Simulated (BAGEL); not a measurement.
**C3H6S (propylene sulfide) at B3LYP/6-31G(d) (density fitting with cc-pvqz-jkfit, spherical functions)**

What is the energy change on altering one bond length of C3H6S (propylene sulfide) at B3LYP/6-31G* (density fitting with cc-pvqz-jkfit, spherical functions)? 

The results are computed with BAGEL 1.2.2.

2 further runs of the same task are left out: 2 set aside as unsound or not needed. Runs told in other sessions of the task aren't counted.

**The experiment to reproduce.**

From NIST CCCBDB, for the gas: dipole moment 1.95 D.

How close the calculation comes is told below.

### 1 Starting point

C3H6S has 10 atoms, charge 0, and is taken as a singlet. SMILES: `CC1CS1`. The coordinates come from a PBE0-D4/def2-TZVP relaxation.

Bond lengths: C1–C2 1.500 Å, C2–C3 1.478 Å, C2–S4 1.812 Å, C3–S4 1.804 Å, C1–H5 1.092 Å, C1–H6 1.092 Å, C1–H7 1.095 Å, C2–H8 1.087 Å, C3–H9 1.085 Å, C3–H10 1.084 Å. Some angles: C1–C2–C3 120.3°, C1–C2–S4 118.6°, C3–C2–S4 65.6°, C2–C3–S4 66.2°, C2–S4–C3 48.2°, C1–C2–H8 115.2°, C3–C2–H8 115.5°, S4–C2–H8 112.5°, C2–C1–H5 111.2°, C2–C1–H6 110.6°.

### 2 A single-point energy at B3LYP/6-31G(d) (density fitting with cc-pvqz-jkfit, spherical functions)

job.json

```json
{ "bagel": [

{
  "title": "molecule",
  "basis": "6-31gs.json",
  "df_basis": "cc-pvqz-jkfit",
  "angstrom": true,
  "geometry": [
    { "atom": "C", "xyz": [      -0.771860,       0.975470,       0.157190 ] },
    { "atom": "C", "xyz": [       0.084710,      -0.040410,      -0.537730 ] },
    { "atom": "C", "xyz": [       0.907840,      -0.984260,       0.246900 ] },
    { "atom": "S", "xyz": [      -0.485520,      -1.759240,      -0.597550 ] },
    { "atom": "H", "xyz": [      -1.605710,       1.286790,      -0.474650 ] },
    { "atom": "H", "xyz": [      -1.181030,       0.564280,       1.081900 ] },
    { "atom": "H", "xyz": [      -0.181470,       1.864830,       0.400890 ] },
    { "atom": "H", "xyz": [       0.518080,       0.286930,      -1.478850 ] },
    { "atom": "H", "xyz": [       0.825740,      -0.939040,       1.328110 ] },
    { "atom": "H", "xyz": [       1.889220,      -1.255360,      -0.126220 ] }
  ]
},

{
  "title": "ks",
  "xc_func": "b3lyp"
},

{
  "title": "print",
  "file": "orbitals.molden",
  "orbitals": true
}

]}
```

The basis set 6-31G* is read from a file made from the Basis Set Exchange's data (not shown).

Started as:

```console
$ BAGEL_NUM_THREADS=1 BAGEL job.json > job.out
```

The program printed:

```text
* using 1 threads per process

  ===============================================================
  ===============================================================

  *** Geometry ***

  { "atom" : "C", "xyz" : [     -1.458604,      1.843371,      0.297046 ] },
  { "atom" : "C", "xyz" : [      0.160079,     -0.076364,     -1.016162 ] },
  { "atom" : "C", "xyz" : [      1.715569,     -1.859982,      0.466573 ] },
  { "atom" : "S", "xyz" : [     -0.917500,     -3.324482,     -1.129206 ] },
  { "atom" : "H", "xyz" : [     -3.034352,      2.431681,     -0.896959 ] },
  { "atom" : "H", "xyz" : [     -2.231823,      1.066335,      2.044495 ] },
  { "atom" : "H", "xyz" : [     -0.342929,      3.524018,      0.757572 ] },
  { "atom" : "H", "xyz" : [      0.979029,      0.542219,     -2.794621 ] },
  { "atom" : "H", "xyz" : [      1.560422,     -1.774528,      2.509764 ] },
  { "atom" : "H", "xyz" : [      3.570108,     -2.372287,     -0.238521 ] },

  Number of auxiliary basis functions:      772

  Since a DF basis is specified, we compute 2- and 3-index integrals:
    o Being stored without compression. Storage requirement is 0.032 GB

  Number of basis functions:       72
  Number of electrons      :       40

    * METHOD: MOLECULE                             0.86

  *** Kohn-Sham DFT ***

    * Removing 19987 points whose weight is below 1.00e-10
    * Grid points: 129073

  === Nuclear Repulsion ===
   161.0009489391

       - DIIS with orbital gradients will be used.

  === KS iteration (b3lyp / 6-31gs.json) ===
      0       -472.25985537          0.18056795           0.62
      1       -460.21277891          0.18664732           0.52
      2       -478.50798909          0.17866187           0.53
      3       -505.06586945          0.11814441           0.55
      4       -514.63803330          0.05912473           0.58
      5       -512.93121354          0.06068295           0.52
      6       -515.94696116          0.01777779           0.52
      7       -516.03479702          0.01120848           0.51
      8       -516.08916707          0.00377813           0.53
      9       -516.09513018          0.00142454           0.52
     10       -516.09638082          0.00054578           0.52
     11       -516.09649031          0.00009914           0.52
     12       -516.09649323          0.00004098           0.52
     13       -516.09649388          0.00001175           0.52
     14       -516.09649392          0.00000383           0.51
     15       -516.09649393          0.00000135           0.52
     16       -516.09649393          0.00000039           0.51
     17       -516.09649393          0.00000024           0.52
     18       -516.09649393          0.00000004           0.52
     19       -516.09649393          0.00000001           0.52
     20       -516.09649393          0.00000000           0.52
    * SCF iteration converged.

    * Permanent dipole moment:
           (   -0.441772,    -0.703705,    -0.228637) a.u.

    * METHOD: KS                                  12.07

    * METHOD: PRINT                                0.01

  ===============================================================
```

It took 13 s on 1 thread of Intel Xeon Platinum 8259CL at 2.50GHz (Skylake/Cascade Lake), shared host; peak memory 0.46 GiB.

### 3 The distorted shape, same level

calc.json

```json
{ "bagel": [

{
  "title": "molecule",
  "basis": "6-31gs.json",
  "df_basis": "cc-pvqz-jkfit",
  "angstrom": true,
  "geometry": [
    { "atom": "C", "xyz": [      -0.948959,       0.708688,       0.084087 ] },
    { "atom": "C", "xyz": [      -0.092389,      -0.307192,      -0.610833 ] },
    { "atom": "C", "xyz": [       0.730741,      -1.251042,       0.173797 ] },
    { "atom": "S", "xyz": [      -0.662619,      -2.026022,      -0.670653 ] },
    { "atom": "H", "xyz": [      -1.782809,       1.020008,      -0.547753 ] },
    { "atom": "H", "xyz": [      -1.358129,       0.297498,       1.008797 ] },
    { "atom": "H", "xyz": [      -0.181470,       1.864830,       0.400890 ] },
    { "atom": "H", "xyz": [       0.340981,       0.020148,      -1.551953 ] },
    { "atom": "H", "xyz": [       0.648641,      -1.205822,       1.255007 ] },
    { "atom": "H", "xyz": [       1.712121,      -1.522142,      -0.199323 ] }
  ]
},

{
  "title": "ks",
  "xc_func": "b3lyp",
  "charge": 0
},

{
  "title": "print",
  "file": "orbitals.molden",
  "orbitals": true
}

]}
```

The basis set 6-31G* is read from a file made from the Basis Set Exchange's data (not shown).

Started as:

```console
$ BAGEL_NUM_THREADS=1 BAGEL calc.json > calc.out
```

The program printed:

```text
* using 1 threads per process

  ===============================================================
  ===============================================================

  *** Geometry ***

  { "atom" : "C", "xyz" : [     -1.793273,      1.339226,      0.158901 ] },
  { "atom" : "C", "xyz" : [     -0.174590,     -0.580509,     -1.154307 ] },
  { "atom" : "C", "xyz" : [      1.380900,     -2.364127,      0.328429 ] },
  { "atom" : "S", "xyz" : [     -1.252168,     -3.828627,     -1.267350 ] },
  { "atom" : "H", "xyz" : [     -3.369021,      1.927536,     -1.035103 ] },
  { "atom" : "H", "xyz" : [     -2.566492,      0.562190,      1.906350 ] },
  { "atom" : "H", "xyz" : [     -0.342929,      3.524018,      0.757572 ] },
  { "atom" : "H", "xyz" : [      0.644361,      0.038074,     -2.932766 ] },
  { "atom" : "H", "xyz" : [      1.225754,     -2.278673,      2.371620 ] },
  { "atom" : "H", "xyz" : [      3.235440,     -2.876432,     -0.376666 ] },

  Number of auxiliary basis functions:      772

  Since a DF basis is specified, we compute 2- and 3-index integrals:
    o Being stored without compression. Storage requirement is 0.032 GB

  Number of basis functions:       72
  Number of electrons      :       40

    * METHOD: MOLECULE                             0.87

  *** Kohn-Sham DFT ***

    * Removing 19564 points whose weight is below 1.00e-10
    * Grid points: 129496

  === Nuclear Repulsion ===
   159.8384524943

       - DIIS with orbital gradients will be used.

  === KS iteration (b3lyp / 6-31gs.json) ===
      0       -472.37809853          0.18124232           0.67
      1       -460.68726489          0.18290991           0.52
      2       -478.60211266          0.17917579           0.53
      3       -502.16219502          0.11503089           0.53
      4       -513.55387200          0.07479540           0.53
      5       -513.15057226          0.05893357           0.52
      6       -515.87267042          0.02153915           0.52
      7       -515.98646476          0.01306730           0.52
      8       -516.04726303          0.00532397           0.53
      9       -516.05666116          0.00331936           0.52
     10       -516.06064925          0.00111963           0.53
     11       -516.06105653          0.00035950           0.53
     12       -516.06114159          0.00005862           0.54
     13       -516.06114331          0.00002382           0.53
     14       -516.06114351          0.00000287           0.52
     15       -516.06114351          0.00000206           0.53
     16       -516.06114352          0.00000024           0.53
     17       -516.06114352          0.00000008           0.53
     18       -516.06114352          0.00000002           0.52
     19       -516.06114352          0.00000001           0.52
    * SCF iteration converged.

    * Permanent dipole moment:
           (   -0.396214,    -0.542182,    -0.185896) a.u.

    * METHOD: KS                                  11.64

    * METHOD: PRINT                                0.01

  ===============================================================
```

It took 13 s on 1 thread of Intel Xeon Platinum 8259CL at 2.50GHz (Skylake/Cascade Lake), shared host; peak memory 0.46 GiB.

### 4 Results

Level: B3LYP/6-31G* (density fitting with cc-pvqz-jkfit, spherical functions).

| quantity | value |
| --- | --- |
| first shape: total energy | -516.09649 Eh |
| first shape: dipole moment | 2.19 D |
| first shape: HOMO energy | -6.05 eV |
| first shape: LUMO energy | 0.44 eV |
| first shape: HOMO–LUMO gap | 6.50 eV |
| distorted shape: total energy | -516.06114 Eh |
| distorted shape: dipole moment | 1.77 D |
| distorted shape: HOMO energy | -6.16 eV |
| distorted shape: LUMO energy | 0.19 eV |
| distorted shape: HOMO–LUMO gap | 6.35 eV |
| energy change with the C1–H7 bond stretched from 1.095 to 1.423 Å | 0.962 eV |

In words: With the C1–H7 bond stretched from 1.095 to 1.423 Å the energy rises by 0.96 eV (92.8 kJ/mol). The first shape isn't relaxed at this level, so the change isn't measured from a minimum. Experiment gives 1.95 D for the dipole moment (NIST CCCBDB), so the computed value is 0.24 D (12 %) too high.
